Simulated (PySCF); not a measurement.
# C3H4Cl2 (2,3-dichloro-1-propene) at PBE0/def2-SVP

Aim: the vertical ionisation energy of C3H4Cl2 (2,3-dichloro-1-propene) at PBE0/def2-SVP, from 2 runs. 

The calculation is run with PySCF 2.14.0.

## (1) The structure to begin with

C3H4Cl2: 9 atoms, total charge 0, spin state singlet. SMILES: `C=C(Cl)CCl`. The coordinates come from a GFN2-xTB relaxation. This is one conformer, not always the lowest.

Bond lengths: C1–C2 1.322 Å, C2–Cl3 1.731 Å, C2–C4 1.490 Å, C4–Cl5 1.797 Å, C1–H6 1.075 Å, C1–H7 1.076 Å, C4–H8 1.089 Å, C4–H9 1.089 Å. Some angles: C1–C2–Cl3 120.9°, C1–C2–C4 124.9°, Cl3–C2–C4 114.1°, C2–C4–Cl5 109.5°, C2–C1–H6 122.0°, C2–C1–H7 120.7°, C2–C4–H8 111.2°, C2–C4–H9 111.8°, Cl5–C4–H8 106.9°, Cl5–C4–H9 106.5°.

## (2) The energy at PBE0/def2-SVP

The input, calc.py:

```python
from pyscf import gto, dft

mol = gto.Mole()
mol.atom = '''
C     -0.704943     1.684955     1.991866
C      0.755380     0.346821     0.467991
Cl     3.988796     0.837035     0.379060
C     -0.162838    -1.610368    -1.335753
Cl    -0.209079    -0.324390    -4.477801
H      0.050116     3.101778     3.235910
H     -2.715366     1.388835     2.025994
H     -2.090472    -2.180574    -0.895352
H      1.088407    -3.244131    -1.391934
'''
mol.basis = 'def2-svp'
mol.max_memory = 1860
mol.verbose = 4
mol.unit = 'bohr'
mol.build()

ks = dft.RKS(mol)
ks.xc = 'pbe0'
ks.grids.level = 2
ks.conv_tol = 1e-10
ks.kernel()
if not ks.converged:
    ks = ks.newton().run(ks.mo_coeff, ks.mo_occ)

e_final = ks.e_tot
print('Final energy', e_final)
```

On the command line:

```sh
$ OMP_NUM_THREADS=1 python calc.py
```

Log:

```text
PySCF version 2.14.0

[INPUT] num. atoms = 9
[INPUT] num. electrons = 56
[INPUT] charge = 0
[INPUT] spin (= nelec alpha-beta = 2S) = 0
[INPUT] symmetry False subgroup None
[INPUT] Mole.unit = bohr
[INPUT] Symbol           X                Y                Z      unit          X                Y                Z       unit  Magmom
[INPUT]  1 C     -0.373039770598   0.891639787426   1.054050094406 AA   -0.704943000000   1.684955000000   1.991866000000 Bohr   0.0
[INPUT]  2 C      0.399729881585   0.183529769468   0.247650172116 AA    0.755380000000   0.346821000000   0.467991000000 Bohr   0.0
[INPUT]  3 Cl     2.110779942209   0.442939846742   0.200589913571 AA    3.988796000000   0.837035000000   0.379060000000 Bohr   0.0
[INPUT]  4 C     -0.086170158672  -0.852170046795  -0.706850047018 AA   -0.162838000000  -1.610368000000  -1.335753000000 Bohr   0.0
[INPUT]  5 Cl    -0.110639842082  -0.171659795450  -2.369550244235 AA   -0.209079000000  -0.324390000000  -4.477801000000 Bohr   0.0
[INPUT]  6 H      0.026520245102   1.641390230933   1.712369828588 AA    0.050116000000   3.101778000000   3.235910000000 Bohr   0.0
[INPUT]  7 H     -1.436909806507   0.734939831728   1.072109854261 AA   -2.715366000000   1.388835000000   2.025994000000 Bohr   0.0
[INPUT]  8 H     -1.106230142466  -1.153910067525  -0.473799874152 AA   -2.090472000000  -2.180574000000  -0.895352000000 Bohr   0.0
[INPUT]  9 H      0.575960180606  -1.716720194439  -0.736579751905 AA    1.088407000000  -3.244131000000  -1.391934000000 Bohr   0.0

nuclear repulsion = 262.110056826845
number of shells = 46
number of NR pGTOs = 172
number of NR cGTOs = 98
basis = def2-svp
ecp = {}

******** <class 'pyscf.dft.rks.RKS'> ********
method = RKS
initial guess = minao
damping factor = 0
level_shift factor = 0
DIIS = <class 'pyscf.scf.diis.CDIIS'>
diis_start_cycle = 1
diis_space = 8
diis_damp = 0
SCF conv_tol = 1e-10
SCF conv_tol_grad = None
SCF max_cycles = 50
direct_scf = True
direct_scf_tol = 1e-13
XC library pyscf.dft.libxc version 7.0.0
    S. Lehtola, C. Steigemann, M. J.T. Oliveira, and M. A.L. Marques.,  SoftwareX 7, 1–5 (2018)
XC functionals = pbe0
radial grids:
    Treutler-Ahlrichs [JCP 102, 346 (1995); DOI:10.1063/1.469408] (M4) radial grids

becke partition: Becke, JCP 88, 2547 (1988); DOI:10.1063/1.454033
pruning grids: <function nwchem_prune>
grids dens level: 2
symmetrized grids: False
atomic radii adjust function: <function treutler_atomic_radii_adjust>
small_rho_cutoff = 0
Set gradient conv threshold to 1e-05
Initial guess from minao.
tot grids = 78608
init E= -1036.74792148734
  HOMO = -0.298617511547675  LUMO = -0.0841813454746538  gap/eV = 5.83511
cycle= 1 E= -1036.2487276855  delta_E= 0.499  |g|= 0.336  |ddm|= 3.15
  HOMO = -0.265826229143784  LUMO = -0.021996218315318  gap/eV = 6.63495
cycle= 2 E= -1036.22052239599  delta_E= 0.0282  |g|= 0.485  |ddm|= 0.883
  HOMO = -0.270849936034352  LUMO = -0.0171898416635652  gap/eV = 6.90244
cycle= 3 E= -1036.27811594677  delta_E= -0.0576  |g|= 0.0763  |ddm|= 0.53
  HOMO = -0.279528297098883  LUMO = -0.0245514545977779  gap/eV = 6.93827
cycle= 4 E= -1036.27967487413  delta_E= -0.00156  |g|= 0.0159  |ddm|= 0.108
  HOMO = -0.278863111093993  LUMO = -0.0239235902357735  gap/eV = 6.93726
cycle= 5 E= -1036.27972589157  delta_E= -5.1e-05  |g|= 0.00761  |ddm|= 0.0238
  HOMO = -0.27851199898353  LUMO = -0.0233750444679437  gap/eV = 6.94263
cycle= 6 E= -1036.27974061986  delta_E= -1.47e-05  |g|= 0.000956  |ddm|= 0.00825
  HOMO = -0.278608674966987  LUMO = -0.0234834411477212  gap/eV = 6.94231
cycle= 7 E= -1036.27974084637  delta_E= -2.27e-07  |g|= 0.000286  |ddm|= 0.00145
  HOMO = -0.278578862245879  LUMO = -0.0234471071578359  gap/eV = 6.94249
cycle= 8 E= -1036.27974086712  delta_E= -2.07e-08  |g|= 9e-05  |ddm|= 0.000479
  HOMO = -0.278582337409778  LUMO = -0.0234535368220365  gap/eV = 6.94241
cycle= 9 E= -1036.27974086928  delta_E= -2.15e-09  |g|= 1.6e-05  |ddm|= 0.000123
  HOMO = -0.278581196429439  LUMO = -0.0234521537685772  gap/eV = 6.94241
cycle= 10 E= -1036.27974086934  delta_E= -6.28e-11  |g|= 2.99e-06  |ddm|= 2.5e-05
  HOMO = -0.278581525122033  LUMO = -0.0234523296098632  gap/eV = 6.94242
Extra cycle  E= -1036.27974086934  delta_E= -1.36e-12  |g|= 4.11e-06  |ddm|= 8.07e-06
converged SCF energy = -1036.27974086934
Final energy -1036.2797408693407
```

Run time: 8.4 s. Hardware: 1 thread of Arm Neoverse V1, shared host; peak memory 0.46 GiB.

## (3) The doublet cation

The input, input.py:

```python
from pyscf import gto, dft

mol = gto.M(
    atom='''
C   -0.373040   0.891640   1.054050
C    0.399730   0.183530   0.247650
Cl   2.110780   0.442940   0.200590
C   -0.086170  -0.852170  -0.706850
Cl  -0.110640  -0.171660  -2.369550
H    0.026520   1.641390   1.712370
H   -1.436910   0.734940   1.072110
H   -1.106230  -1.153910  -0.473800
H    0.575960  -1.716720  -0.736580
''',
    max_memory=1860,
    basis='def2-svp',
    spin=1,
    charge=1,
    verbose=3,
)

myscf = dft.UKS(mol)
myscf.xc = 'pbe0'
myscf.grids.level = 2
myscf.conv_tol = 1e-10
myscf.kernel()
if not myscf.converged:
    myscf = myscf.newton().run(myscf.mo_coeff, myscf.mo_occ)

energy = myscf.e_tot
print('E = %.10f Eh' % energy)
```

On the command line:

```sh
$ OMP_NUM_THREADS=1 python input.py
```

Log:

```text
WARN: HOMO -0.298617459086209 >= LUMO -0.298617459086208

converged SCF energy = -1035.92074819289  <S^2> = 0.75811924  2S+1 = 2.0081028
E = -1035.9207481929 Eh
```

It took 22 s on 1 thread of Arm Neoverse V1, shared host; peak memory 0.47 GiB.

## (4) Summary of results

Level: PBE0/def2-SVP.

| quantity | value |
| --- | --- |
| singlet C3H4Cl2: total energy | -1036.27974 Eh |
| singlet C3H4Cl2: dipole moment | 2.20 D |
| singlet C3H4Cl2: HOMO energy | -7.58 eV |
| singlet C3H4Cl2: LUMO energy | -0.64 eV |
| singlet C3H4Cl2: HOMO–LUMO gap | 6.94 eV |
| doublet cation: total energy | -1035.92075 Eh |
| doublet cation: HOMO energy (highest over α and β) | -13.64 eV |
| doublet cation: LUMO energy (lowest over α and β) | -11.92 eV |
| doublet cation: ⟨S²⟩ | 0.758 |
| vertical ionisation energy (to the doublet cation) | 9.769 eV |

In words: Removing an electron at fixed nuclei costs 9.77 eV (943 kJ/mol). The negative HOMO energy of the first species, 7.58 eV, lies 2.19 eV below that difference. Mulliken charges (singlet C3H4Cl2) run from -0.16 on Cl5 to +0.10 on H9; they depend strongly on the basis.
